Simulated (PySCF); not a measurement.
**Working out the ionisation energy of C**

C [He] 2s2 2p2 (3P) → C+ [He] 2s2 2p1 (2P). Computed with PySCF 2.14 in cc-pVQZ (5s4p3d2f1g, 55 functions), with the non-relativistic Hamiltonian (point nucleus). Frozen: 1s2. Energies in hartree (1 hartree = 27.21139 eV):

```
            part   C (lower)  C+ (upper)
             UHF  -37.693308  -37.296468
CCSD correlation   -0.090873   -0.077181
             (T)   -0.002359   -0.001269
```

Q: What does Hartree-Fock give?

A: (-37.296468) − (-37.693308) = 0.396840 hartree = 10.799 eV.

Q: What do CCSD and CCSD(T) give?

A: The CCSD correlation energies differ by 0.013692 hartree = 0.373 eV and the triples by 0.001090 hartree = 0.030 eV, so CCSD gives 11.172 eV and CCSD(T) 11.202 eV.

Measured between the centres of the two terms (NIST): 11.262 eV, so CCSD(T) (valence) is off by -0.060 eV.

What remains against the reference includes basis incompleteness, the frozen core and higher excitations.
